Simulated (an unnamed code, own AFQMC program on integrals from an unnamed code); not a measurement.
**CHN (singlet): quantum Monte Carlo beside coupled cluster at distance N1–C2 = 2.564 Å, cc-pVDZ**

How near does AFQMC come to the top of the ladder for CHN (singlet)?

Computed with the unnamed code, Gaussian basis, and an in-house AFQMC program on its integrals; all values are calculated. Level: cc-pVDZ, frozen cores.

To be run: PBE (unrestricted); r2SCAN (unrestricted); PBE0 (unrestricted); B3LYP (unrestricted); wB97M-V (unrestricted); B2PLYP (unrestricted); CCSD(T) on RHF; CCSDT(Q) on RHF; Phaseless AFQMC, CISD trial on RHF; UHF; CCSD(T) on UHF; CCSDT(Q) on UHF; Phaseless AFQMC, CISD trial on UHF; Phaseless AFQMC, CISD trial on UHF.

4 further runs of the same task are left out: 4 that didn't finish.

## 1. The system

The geometry derives from a PBE0/def2-TZVP stationary point (not a proven minimum). One bond is set to the value named and the two fragments are kept rigid.

3 atoms, charge 0, spin multiplicity 1.

Atoms are counted from 1 here; the program's logs count them from 0.

Bond lengths: C2–H3 1.069 Å.

## 2. PBE (unrestricted)

File in.yaml:

```yaml
crystal:
  periodic: [false, false, false]
  atoms:
    - {symbol: N, position_ang: [0.000000, 0.000000, 2.065575]}
    - {symbol: C, position_ang: [0.000000, 0.000000, -0.498425]}
    - {symbol: H, position_ang: [0.000000, 0.000000, -1.567150]}
basis:
  gaussian: {orbitals: cc-pVDZ}
magnetization: {spin_polarized: true, initial_magnetization: 0}
hamiltonian: {xc: {name: PBE}}
output: {orbitals: {seedname: orbitals}}
```

Started as:

```console
> dft run in.yaml --threads 1 --pin off --events-out ev --progress --plain --max-ram 1382MiB
```

Log:

```text
Functional definition: PBE
  name "PBE"
  cite "Perdew, Burke & Ernzerhof, Phys. Rev. Lett. 77, 3865 (1996) doi:10.1103/PhysRevLett.77.3865"
  parent pbe
  parameter kappa = 0.804
  parameter beta = 0.06672455060314922
  exchange = pbe_x(kappa = kappa, mu = beta*pi^2/3)
  correlation = pbe_c(beta = beta)
315 factors; integrals over basis functions are off by at most 7.1e-4 eV
mean field evaluation 1: about -2522.4010 eV, gradient 2.6e1 eV
mean field evaluation 2: about -2418.1294 eV, gradient 8.6e1 eV
mean field evaluation 4: about -2455.8453 eV, gradient 8.4e1 eV
mean field evaluation 8: about -2526.5326 eV, gradient 6.8e-2 eV
mean field evaluation 16: about -2526.6660 eV, gradient 1.0e0 eV
mean field evaluation 32: about -2528.1280 eV, gradient 3.3e-1 eV
mean field evaluation 64: about -2519.3948 eV, gradient 2.7e1 eV
mean field evaluation 96: about -2527.8002 eV, gradient 6.2e-1 eV
mean field evaluation 128: about -2519.4108 eV, gradient 2.6e1 eV
mean field -2528.82441429 eV, -92.9325831265 hartree, gradient 7.8e-5 eV, S^2 2.583503; 12 other end points of the search recorded, 0 dependent functions left out
reference -2528.82443127 eV, -92.9325837503 hartree; 7, 7 occupied and 26, 26 virtual orbitals, 315 factors
Total energy: -2528.82443127 eV, -92.9325837503 hartree
```

Wall time 3.2 s (1 thread of Arm Neoverse V2, shared host).

From the report: ⟨S²⟩ of the determinant 2.584 (pure singlet: 0.00). The determinant is far from a pure spin state, so its energy mixes those of several spin states (harmless only where they are near-degenerate, as at dissociation).

## 3. r2SCAN (unrestricted)

in.yaml, as its differences from that of step 2:

```diff
@@ -9,3 +9,2 @@
 magnetization: {spin_polarized: true, initial_magnetization: 0}
-hamiltonian: {xc: {name: PBE}}
-output: {orbitals: {seedname: orbitals}}
+hamiltonian: {xc: {name: r2SCAN}}
```

The command is unchanged.

Log, shortened:

```text
Functional definition: r2SCAN
  name "r2SCAN"
  cite "Furness, Kaplan, Ning, Perdew & Sun, J. Phys. Chem. Lett. 11, 8208 (2020) doi:10.1021/acs.jpclett.0c02405"
  cite "Furness, Kaplan, Ning, Perdew & Sun, J. Phys. Chem. Lett. 11, 9248 (2020) doi:10.1021/acs.jpclett.0c03077"
  parent r2scan
[...]
315 factors; integrals over basis functions are off by at most 7.1e-4 eV
[...]
mean field -2531.29970225 eV, -93.0235482811 hartree, gradient 2.6e-5 eV, S^2 2.776097; 5 other end points of the search recorded, 0 dependent functions left out
reference -2531.29970764 eV, -93.0235484790 hartree; 7, 7 occupied and 26, 26 virtual orbitals, 315 factors
Total energy: -2531.29970764 eV, -93.0235484790 hartree
```

Run time: 4.4 s. Hardware: 1 thread of Arm Neoverse V2, shared host.

From the report: ⟨S²⟩ of the determinant 2.776 (pure singlet: 0.00). The determinant is far from a pure spin state, so its energy mixes those of several spin states (harmless only where they are near-degenerate, as at dissociation).

## 4. PBE0 (unrestricted)

in.yaml, as its differences from that of step 3:

```diff
@@ -9,2 +9,3 @@
 magnetization: {spin_polarized: true, initial_magnetization: 0}
-hamiltonian: {xc: {name: r2SCAN}}
+hamiltonian: {xc: {name: PBE0}}
+output: {orbitals: {seedname: orbitals}}
```

Launched as before.

Log, shortened:

```text
Functional definition: PBE0
  name "PBE0"
  cite "Adamo & Barone, J. Chem. Phys. 110, 6158 (1999) doi:10.1063/1.478522"
  cite "Perdew, Burke & Ernzerhof, Phys. Rev. Lett. 77, 3865 (1996) doi:10.1103/PhysRevLett.77.3865"
  parent pbe
[...]
315 factors; integrals over basis functions are off by at most 7.1e-4 eV
[...]
mean field -2529.32928146 eV, -92.9511366526 hartree, gradient 9.6e-6 eV, S^2 2.792863; 2 other end points of the search recorded, 0 dependent functions left out
reference -2529.32929400 eV, -92.9511371136 hartree; 7, 7 occupied and 26, 26 virtual orbitals, 315 factors
Total energy: -2529.32929400 eV, -92.9511371136 hartree
```

Wall time 0.96 s (1 thread of Arm Neoverse V2, shared host).

From the report: ⟨S²⟩ of the determinant 2.793 (pure singlet: 0.00). The determinant is far from a pure spin state, so its energy mixes those of several spin states (harmless only where they are near-degenerate, as at dissociation).

## 5. B3LYP (unrestricted)

in.yaml, as its differences from that of step 4:

```diff
@@ -9,3 +9,2 @@
 magnetization: {spin_polarized: true, initial_magnetization: 0}
-hamiltonian: {xc: {name: PBE0}}
-output: {orbitals: {seedname: orbitals}}
+hamiltonian: {xc: {name: B3LYP}}
```

Launched as before.

Log, shortened:

```text
Functional definition: B3LYP
  name "B3LYP"
  cite "Stephens, Devlin, Chabalowski & Frisch, J. Phys. Chem. 98, 11623 (1994) doi:10.1021/j100096a001"
  cite "Becke, Phys. Rev. A 38, 3098 (1988) doi:10.1103/PhysRevA.38.3098"
  cite "Lee, Yang & Parr, Phys. Rev. B 37, 785 (1988) doi:10.1103/PhysRevB.37.785"
  cite "Vosko, Wilk & Nusair, Can. J. Phys. 58, 1200 (1980) doi:10.1139/p80-159"
[...]
315 factors; integrals over basis functions are off by at most 7.1e-4 eV
[...]
mean field -2532.20336106 eV, -93.0567571297 hartree, gradient 1.0e-5 eV, S^2 2.725102; 2 other end points of the search recorded, 0 dependent functions left out
reference -2532.20349546 eV, -93.0567620690 hartree; 7, 7 occupied and 26, 26 virtual orbitals, 315 factors
Total energy: -2532.20349546 eV, -93.0567620690 hartree
```

Run time: 1.1 s. Hardware: 1 thread of Arm Neoverse V2, shared host.

From the report: ⟨S²⟩ of the determinant 2.725 (pure singlet: 0.00). The determinant is far from a pure spin state, so its energy mixes those of several spin states (harmless only where they are near-degenerate, as at dissociation).

## 6. wB97M-V (unrestricted)

in.yaml, as its differences from that of step 5:

```diff
@@ -9,2 +9,3 @@
 magnetization: {spin_polarized: true, initial_magnetization: 0}
-hamiltonian: {xc: {name: B3LYP}}
+hamiltonian: {xc: {name: wB97M-V}}
+output: {orbitals: {seedname: orbitals}}
```

Same command.

Log, shortened:

```text
Functional definition: wB97M-V
  name "wB97M-V"
  cite "Mardirossian & Head-Gordon, J. Chem. Phys. 144, 214110 (2016) doi:10.1063/1.4952647"
  cite "Becke, J. Chem. Phys. 107, 8554 (1997) doi:10.1063/1.475007"
  cite "Vydrov & Van Voorhis, J. Chem. Phys. 133, 244103 (2010) doi:10.1063/1.3521275"
  # Of w^i u^j: cxij and so on, Table III.
[...]
  gx(w, u) = 1 - cx + cx01*u + cx10*w
  gss(w, u) = css00 + css04*u^4 + css10*w + css20*w^2 + css43*w^4*u^3
  gos(w, u) = cos00 + cos10*w + (cos20 + cos21*u)*w^2 + (cos60 + cos61*u)*w^6
[...]
      + integral(e_c_pw_mod_opposite_spin*gos(b97_w_opposite, b97_u_opposite)) + vv10(b, c)
315 factors; integrals over basis functions are off by at most 7.1e-4 eV
89 factors; integrals over basis functions are off by at most 3.8e-5 eV
[...]
mean field -2531.21944746 eV, -93.0205989720 hartree, gradient 4.3e-6 eV, S^2 2.799958; 2 other end points of the search recorded, 0 dependent functions left out
reference -2531.21946769 eV, -93.0205997154 hartree; 7, 7 occupied and 26, 26 virtual orbitals, 315 factors
Total energy: -2531.21946769 eV, -93.0205997154 hartree
```

It took 6.5 s on 1 thread of Arm Neoverse V2, shared host.

From the report: ⟨S²⟩ of the determinant 2.800 (pure singlet: 0.00). The determinant is far from a pure spin state, so its energy mixes those of several spin states (harmless only where they are near-degenerate, as at dissociation).

## 7. B2PLYP (unrestricted)

in.yaml, as its differences from that of step 6:

```diff
@@ -9,3 +9,3 @@
 magnetization: {spin_polarized: true, initial_magnetization: 0}
-hamiltonian: {xc: {name: wB97M-V}}
-output: {orbitals: {seedname: orbitals}}
+hamiltonian: {xc: {name: B2PLYP}}
+correlation: {electrons: outside_noble_gas}
```

Launched as before.

Log, shortened:

```text
Functional definition: B2PLYP
  name "B2PLYP"
  cite "Grimme, J. Chem. Phys. 124, 034108 (2006) doi:10.1063/1.2148954"
  cite "Becke, Phys. Rev. A 38, 3098 (1988) doi:10.1103/PhysRevA.38.3098"
  cite "Lee, Yang & Parr, Phys. Rev. B 37, 785 (1988) doi:10.1103/PhysRevB.37.785"
[...]
315 factors; integrals over basis functions are off by at most 7.1e-4 eV
[...]
mean field -2528.64401627 eV, -92.9259536216 hartree, gradient 2.8e-6 eV, S^2 2.870191; 2 other end points of the search recorded, 0 dependent functions left out
2 core orbitals not correlated: weight in the atoms' cores, before any rotation towards them, 1.000 or more for the frozen orbitals, at most 0.000 for the correlated occupied ones
reference -2528.64410162 eV, -92.9259567579 hartree; 5, 5 occupied and 26, 26 virtual orbitals, 315 factors
second order -4.53534207 eV of doubles, -0.00000000 eV of singles
Total energy: -2529.86864398 eV, -92.9709578595 hartree
```

Wall time 1.7 s (1 thread of Arm Neoverse V2, shared host).

From the report: ⟨S²⟩ of the determinant 2.870 (pure singlet: 0.00). The determinant is far from a pure spin state, so its energy mixes those of several spin states (harmless only where they are near-degenerate, as at dissociation).

## 8. CCSD(T) on RHF

in.yaml, as its differences from that of step 7:

```diff
@@ -8,4 +8,3 @@
   gaussian: {orbitals: cc-pVDZ}
-magnetization: {spin_polarized: true, initial_magnetization: 0}
-hamiltonian: {xc: {name: B2PLYP}}
-correlation: {electrons: outside_noble_gas}
+magnetization: {spin_polarized: false}
+correlation: {method: ccsd_t, electrons: outside_noble_gas, hamiltonian_folder: ham}
```

The command is unchanged.

Log, shortened:

```text
Functional definition: HF
  name "HF"
  cite "Fock, Z. Phys. 61, 126 (1930) doi:10.1007/BF01340294"
  parent pbe
[...]
315 factors; integrals over basis functions are off by at most 7.1e-4 eV
[...]
mean field -2512.99602518 eV, -92.3509005554 hartree, gradient 2.4e-6 eV, S^2 0.000000; 20 other end points of the search recorded, 0 dependent functions left out; unrestricted orbitals would lower it
determinant -2512.99602518 eV, -92.3509005554 hartree, with singles and doubles -2522.39560148 eV, -92.6963286132 hartree
determinant -2512.36484689 eV, -92.3277051812 hartree, with singles and doubles -2519.97264631 eV, -92.6072866530 hartree
determinant -2512.14257757 eV, -92.3195369342 hartree, with singles and doubles -2521.33056741 eV, -92.6571893332 hartree
determinant -2511.65760865 eV, -92.3017146554 hartree, with singles and doubles -2519.96704227 eV, -92.6070807085 hartree
determinant -2511.24006778 eV, -92.2863703112 hartree, with singles and doubles -2521.45967934 eV, -92.6619341091 hartree
determinant -2510.49269185 eV, -92.2589047525 hartree, with singles and doubles -2520.32624614 eV, -92.6202812072 hartree
[...]
unrestricted determinant -2521.76726532 eV, -92.6732376853 hartree, S^2 2.9423
2 core orbitals not correlated: weight in the atoms' cores, before any rotation towards them, 1.000 or more for the frozen orbitals, at most 0.000 for the correlated occupied ones
reference -2512.99602518 eV, -92.3509005554 hartree; 5, 5 occupied and 26, 26 virtual orbitals, 315 factors
second order -8.41753678 eV of doubles, -0.00000000 eV of singles
cycle   1  -7.54414412 eV  change    -1.9e0 eV  update   1.5e-1
[...]
cycle  34  -10.35487402 eV  change    1.7e-6 eV  update   5.5e-7
perturbative correction -1.57219999 eV, -0.0577772838 hartree
WARN: the results are in doubt because among natural orbitals the method converges to other amplitudes
Total energy: -2524.92309918 eV, -92.7892124406 hartree
In doubt: among natural orbitals the method converges to other amplitudes
```

Run time: 2 s. Hardware: 1 thread of Arm Neoverse V2, shared host.

From the report: correlation -11.9271 eV; T1 0.099; largest double amplitude 0.68. The program marks this result as in doubt; its last lines say why.

This run also writes the integrals to the folder ham.

## 9. CCSDT(Q) on RHF

in.yaml, as its differences from that of step 8:

```diff
@@ -9,2 +9,2 @@
 magnetization: {spin_polarized: false}
-correlation: {method: ccsd_t, electrons: outside_noble_gas, hamiltonian_folder: ham}
+correlation: {method: ccsdt_q, electrons: outside_noble_gas}
```

Launched as before.

Log, shortened:

```text
Functional definition: HF
  name "HF"
  cite "Fock, Z. Phys. 61, 126 (1930) doi:10.1007/BF01340294"
  parent pbe
[...]
559 factors; integrals over basis functions are off by at most 1.9e-7 eV
[...]
mean field -2512.99607332 eV, -92.3509023246 hartree, gradient 2.5e-6 eV, S^2 0.000000; 20 other end points of the search recorded, 0 dependent functions left out; unrestricted orbitals would lower it
determinant -2512.99607332 eV, -92.3509023246 hartree, with singles and doubles -2522.39565916 eV, -92.6963307331 hartree
determinant -2512.36488399 eV, -92.3277065444 hartree, with singles and doubles -2519.97331607 eV, -92.6073112663 hartree
determinant -2512.14260998 eV, -92.3195381252 hartree, with singles and doubles -2521.33061817 eV, -92.6571911985 hartree
determinant -2511.65764993 eV, -92.3017161724 hartree, with singles and doubles -2519.96711123 eV, -92.6070832427 hartree
determinant -2511.24011672 eV, -92.2863721099 hartree, with singles and doubles -2521.45973374 eV, -92.6619361083 hartree
determinant -2510.49274856 eV, -92.2589068363 hartree, with singles and doubles -2520.32631539 eV, -92.6202837522 hartree
[...]
unrestricted determinant -2521.76728575 eV, -92.6732384361 hartree, S^2 2.9423
2 core orbitals not correlated: weight in the atoms' cores, before any rotation towards them, 1.000 or more for the frozen orbitals, at most 0.000 for the correlated occupied ones
reference -2512.99607332 eV, -92.3509023246 hartree; 5, 5 occupied and 26, 26 virtual orbitals, 559 factors
second order -8.41756738 eV of doubles, -0.00000000 eV of singles
cycle   1  -7.54415437 eV  change    -1.9e0 eV  update   1.5e-1
[...]
cycle  82  -11.01327364 eV  change   -4.2e-8 eV  update   1.9e-7
perturbative correction -0.10669393 eV, -0.0039209296 hartree
WARN: these amplitudes may be one of several solutions (largest doubles amplitude 0.82, level shift 9.40 eV)
WARN: in the space of 8 natural orbitals, full CI finds another state of this spin 2.203 eV below this run's state, or below the method's energy where it doesn't find this run's state
Total energy: -2524.11604089 eV, -92.7595535954 hartree
```

It took 11 s on 1 thread of Arm Neoverse V2, shared host.

From the report: correlation -11.1200 eV; T1 0.039; largest double amplitude 0.82. The report flags that the cluster equations may have other roots.

## 10. Phaseless AFQMC, CISD trial on RHF (settings varied)

It reads the integrals that the CCSD(T) run on this determinant wrote.

Started as:

```console
> afqmc ham --method phaseless --trial cisd --walkers 20 --populations 1 --least-time 40 --time-step 0.02 --steps-per-block 10 --equilibration-blocks 50 --max-blocks 300 --target-error 0.00152 --factor-cut 1e-05 --seed 6030 --taylor-order 6
```

Log:

```text
orbitals 31  electrons 5 5  factors 207 of 315
reference energy -92.35090056 Eh
CCSD correlation -0.38053426 Eh in 23 cycles, weight of the determinant in the CISD state 0.4608
energy of the start -92.731435 Eh
 block  time / (1/Eh)  mean weight  energy / Eh
     1     0.200  1.0124  -92.723874
     2     0.400  0.9906  -92.723737
     3     0.600  1.0105  -92.727886
     4     0.800  0.9976  -92.723471
     5     1.000  1.0137  -92.721393
     6     1.200  0.9877  -92.726958
     7     1.400  1.0117  -92.741387
     8     1.600  1.0121  -92.725134
     9     1.800  1.0015  -92.730800
    10     2.000  0.9994  -92.729879
    17     3.400  0.9979  -92.737140
    25     5.000  1.0042  -92.750481
    33     6.600  1.0007  -92.763465
    41     8.200  1.0302  -92.761988
    49     9.800  1.0144  -92.793535
    57    11.400  1.0146  -92.738216
    65    13.000  1.0100  -92.707984
    73    14.600  0.9953  -92.767573
    81    16.200  0.9954  -92.732806
    89    17.800  1.0007  -92.749138
    97    19.400  0.9879  -92.760492
   105    21.000  0.9764  -92.760918
   113    22.600  0.9921  -92.711563
   121    24.200  1.0038  -92.693894
   129    25.800  0.9999  -92.765018
   137    27.400  0.9936  -92.684244
   145    29.000  0.9948  -92.722992
   153    30.600  1.0165  -92.793602
   161    32.200  0.9366  -92.742790
   169    33.800  0.9911  -92.689171
   177    35.400  0.9795  -92.709776
   185    37.000  0.9829  -92.742523
   193    38.600  0.9941  -92.697855
   201    40.200  0.9819  -92.752677
   209    41.800  0.9974  -92.711949
   217    43.400  0.9975  -92.963935
   225    45.000  0.9663  -92.880947
   233    46.600  1.0211  -92.677609
   241    48.200  1.0227  -92.662345
   249    49.800  0.9978  -92.750081
   257    51.400  1.0086  -92.699498
   265    53.000  1.0263  -92.736615
   273    54.600  0.9926  -92.688216
   281    56.200  1.0074  -92.740055
   289    57.800  1.0095  -92.721564
   297    59.400  0.9615  -92.640892
   305    61.000  0.9864  -92.663621
   313    62.600  1.0096  -92.741133
   321    64.200  0.9983  -92.731021
   329    65.800  1.0021  -92.841832
   337    67.400  1.0280  -92.814882
   345    69.000  0.9980  -92.772926
blocks merged  error / Eh  count
     1  0.003537  300
     2  0.004229  150
     4  0.004623  75
     8  0.004754  37
    16  0.005370  18
    32  0.007298  9
energy -92.738002 +/- 0.005370 Eh
```

Energy -2523.5296 ± 0.1461 eV. The run doesn't count as converged. Caveats: constraint bias not in the error; error above the target; other amplitudes. The error still grows with block length (0.1294 to 0.1986 eV), so the bar may be too small.

## 11. UHF

in.yaml, as its differences from that of step 9:

```diff
@@ -8,3 +8,4 @@
   gaussian: {orbitals: cc-pVDZ}
-magnetization: {spin_polarized: false}
-correlation: {method: ccsdt_q, electrons: outside_noble_gas}
+magnetization: {spin_polarized: true, initial_magnetization: 0}
+hamiltonian: {xc: hf}
+output: {orbitals: {seedname: orbitals}}
```

Started as:

```console
> dft run in.yaml --threads 1 --pin off --events-out ev --progress --plain --max-ram 1382MiB
```

Log:

```text
Functional definition: HF
  name "HF"
  cite "Fock, Z. Phys. 61, 126 (1930) doi:10.1007/BF01340294"
  parent pbe
  exchange = exact_x
  correlation = 0
315 factors; integrals over basis functions are off by at most 7.1e-4 eV
mean field evaluation 1: about -2501.3178 eV, gradient 3.8e1 eV
mean field evaluation 2: about -2501.3181 eV, gradient 3.8e1 eV
mean field evaluation 4: about -2508.9204 eV, gradient 2.1e1 eV
mean field evaluation 8: about -2512.3605 eV, gradient 8.7e-1 eV
mean field evaluation 16: about -2512.7864 eV, gradient 3.5e0 eV
mean field evaluation 32: about -2519.7595 eV, gradient 1.9e-4 eV
mean field evaluation 64: about -2516.9113 eV, gradient 5.0e0 eV
mean field -2521.76726532 eV, -92.6732376854 hartree, gradient 2.0e-6 eV, S^2 2.942283; 3 other end points of the search recorded, 0 dependent functions left out
reference -2521.76726532 eV, -92.6732376854 hartree; 7, 7 occupied and 26, 26 virtual orbitals, 315 factors
Total energy: -2521.76726532 eV, -92.6732376854 hartree
```

Run time: 0.33 s. Hardware: 1 thread of Arm Neoverse V2, shared host.

From the report: ⟨S²⟩ of the determinant 2.942 (pure singlet: 0.00). The determinant is far from a pure spin state, so its energy mixes those of several spin states (harmless only where they are near-degenerate, as at dissociation).

[end of part 1 of 2]
